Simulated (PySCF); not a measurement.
C$_{3}$H$_{8}$, triplet, at the geometry of the source list (a higher spin typed on purpose: for a closed-shell molecule this is an excited state) (in this run its highest filled SCF level lies above zero, so its values depend strongly on the basis, on diffuse functions most of all); DF-PBE/STO-3G (PySCF).

The PySCF input:
```python
from pyscf import gto, scf, dft

mol = gto.Mole()
mol.atom = '''
    C     1.128400    0.516300   -0.318600
    C     0.131900   -0.606000   -0.059600
    C    -1.227000   -0.063700    0.363100
    H     2.092700    0.113400   -0.619200
    H     0.768500    1.170700   -1.109600
    H     1.271200    1.113900    0.579100
    H     0.520000   -1.262000    0.723100
    H     0.017200   -1.205200   -0.965900
    H    -1.926600   -0.876300    0.544100
    H    -1.136900    0.521000    1.276100
    H    -1.639600    0.577700   -0.412600
'''
mol.basis = 'sto-3g'
mol.charge = 0
mol.spin = 2
mol.verbose = 4
mol.build()

mf = dft.UKS(mol)
mf.xc = 'pbe'
mf = mf.density_fit(auxbasis='def2-universal-jkfit')
mf.kernel()
```

Output, abridged:

```
PySCF version 2.14.0

[INPUT] verbose = 4
[INPUT] num. atoms = 11
[INPUT] num. electrons = 26
[INPUT] charge = 0
[INPUT] spin (= nelec alpha-beta = 2S) = 2
[INPUT] symmetry False subgroup None
[INPUT] Mole.unit = angstrom
[INPUT] Symbol           X                Y                Z      unit          X                Y                Z       unit  Magmom
[INPUT]  1 C      1.128400000000   0.516300000000  -0.318600000000 AA    2.132366958959   0.975665598113  -0.602066743286 Bohr   0.0
[INPUT]  2 C      0.131900000000  -0.606000000000  -0.059600000000 AA    0.249254875830  -1.145174031486  -0.112627677024 Bohr   0.0
[INPUT]  3 C     -1.227000000000  -0.063700000000   0.363100000000 AA   -2.318693954841  -0.120375554135   0.686159555830 Bohr   0.0
[INPUT]  4 H      2.092700000000   0.113400000000  -0.619200000000 AA    3.954629860877   0.214294942526  -1.170118416331 Bohr   0.0
[INPUT]  5 H      0.768500000000   1.170700000000  -1.109600000000 AA    1.452254526728   2.212302374028  -2.096840107817 Bohr   0.0
[INPUT]  6 H      1.271200000000   1.113900000000   0.579100000000 AA    2.402219849547   2.104965930153   1.094340398736 Bohr   0.0
[INPUT]  7 H      0.520000000000  -1.262000000000   0.723100000000 AA    0.982657584774  -2.384834369201   1.366460960673 Bohr   0.0
[INPUT]  8 H      0.017200000000  -1.205200000000  -0.965900000000 AA    0.032503289343  -2.277497925326  -1.825286463717 Bohr   0.0
[INPUT]  9 H     -1.926600000000  -0.876300000000   0.544100000000 AA   -3.640746351587  -1.655967002956   1.028199984376 Bohr   0.0
[INPUT] 10 H     -1.136900000000   0.521000000000   1.276100000000 AA   -2.148429631018   0.984547310898   2.411479507557 Bohr   0.0
[INPUT] 11 H     -1.639600000000   0.577700000000  -0.412600000000 AA   -3.098394953837   1.091694782161  -0.779700998996 Bohr   0.0

nuclear repulsion = 82.9765381213175
number of shells = 17
number of NR pGTOs = 69
number of NR cGTOs = 23
basis = sto-3g
ecp = {}

******** <class 'pyscf.df.df_jk.DFUKS'> ********
method = DFUKS
initial guess = minao
damping factor = 0
level_shift factor = 0
DIIS = <class 'pyscf.scf.diis.CDIIS'>
diis_start_cycle = 1
diis_space = 8
diis_damp = 0
SCF conv_tol = 1e-09
SCF conv_tol_grad = None
SCF max_cycles = 50
direct_scf = False
number electrons alpha = 14  beta = 12
XC library pyscf.dft.libxc version 7.1.2
    S. Lehtola, C. Steigemann, M. J. T. Oliveira, and M. A. L. Marques,  SoftwareX 7, 1–5 (2018)
XC functionals = pbe
    J. P. Perdew, K. Burke, and M. Ernzerhof,  Phys. Rev. Lett. 77, 3865 (1996)
    J. P. Perdew, K. Burke, and M. Ernzerhof,  Phys. Rev. Lett. 78, 1396 (1997)
    J. P. Perdew, K. Burke, and M. Ernzerhof,  Phys. Rev. Lett. 77, 3865 (1996)
    J. P. Perdew, K. Burke, and M. Ernzerhof,  Phys. Rev. Lett. 78, 1396 (1997)
radial grids:
    Treutler-Ahlrichs [JCP 102, 346 (1995); DOI:10.1063/1.469408] (M4) radial grids

becke partition: Becke, JCP 88, 2547 (1988); DOI:10.1063/1.454033
pruning grids: <function nwchem_prune>
grids dens level: 3
symmetrized grids: False
atomic radii adjust function: <function treutler_atomic_radii_adjust>
small_rho_cutoff = 0
Set gradient conv threshold to 3.16228e-05
tot grids = 120824
init E= -117.446045889034

cycle= 1 E= -116.914852144748  delta_E= 0.531  |g|= 0.232  |ddm|= 3.33

cycle= 2 E= -116.827980521769  delta_E= 0.0869  |g|= 0.397  |ddm|= 3.79

cycle= 3 E= -116.932180426336  delta_E= -0.104  |g|= 0.131  |ddm|= 0.744

cycle= 4 E= -116.931834957097  delta_E= 0.000345  |g|= 0.144  |ddm|= 3.77

cycle= 5 E= -116.941911362621  delta_E= -0.0101  |g|= 0.122  |ddm|= 0.293

cycle= 6 E= -116.941073926194  delta_E= 0.000837  |g|= 0.123  |ddm|= 0.247

cycle= 7 E= -116.979774897506  delta_E= -0.0387  |g|= 0.0316  |ddm|= 3.24

cycle= 8 E= -116.980549919628  delta_E= -0.000775  |g|= 0.0301  |ddm|= 0.548

cycle= 9 E= -116.982488722282  delta_E= -0.00194  |g|= 0.0159  |ddm|= 0.447

cycle= 10 E= -116.983684284962  delta_E= -0.0012  |g|= 0.00935  |ddm|= 0.34

cycle= 11 E= -116.983912281532  delta_E= -0.000228  |g|= 0.00953  |ddm|= 0.114

cycle= 12 E= -116.984146481542  delta_E= -0.000234  |g|= 0.0041  |ddm|= 0.112

cycle= 13 E= -116.984253414822  delta_E= -0.000107  |g|= 0.00242  |ddm|= 0.127

cycle= 14 E= -116.984282409925  delta_E= -2.9e-05  |g|= 0.00148  |ddm|= 0.0794

cycle= 15 E= -116.984284508459  delta_E= -2.1e-06  |g|= 0.00223  |ddm|= 0.0394

cycle= 16 E= -116.984288974177  delta_E= -4.47e-06  |g|= 0.000599  |ddm|= 0.011

cycle= 17 E= -116.984289592465  delta_E= -6.18e-07  |g|= 0.000155  |ddm|= 0.00606

cycle= 18 E= -116.984289708868  delta_E= -1.16e-07  |g|= 4.43e-05  |ddm|= 0.00594

cycle= 19 E= -116.984289714558  delta_E= -5.69e-09  |g|= 1.56e-05  |ddm|= 0.00199

cycle= 20 E= -116.984289715405  delta_E= -8.47e-10  |g|= 5.22e-06  |ddm|= 0.000637

Extra cycle  E= -116.984289715307  delta_E= 9.85e-11  |g|= 1.26e-05  |ddm|= 6.44e-05
converged SCF energy = -116.984289715307  <S^2> = 2.0020619  2S+1 = 3.0013743
```
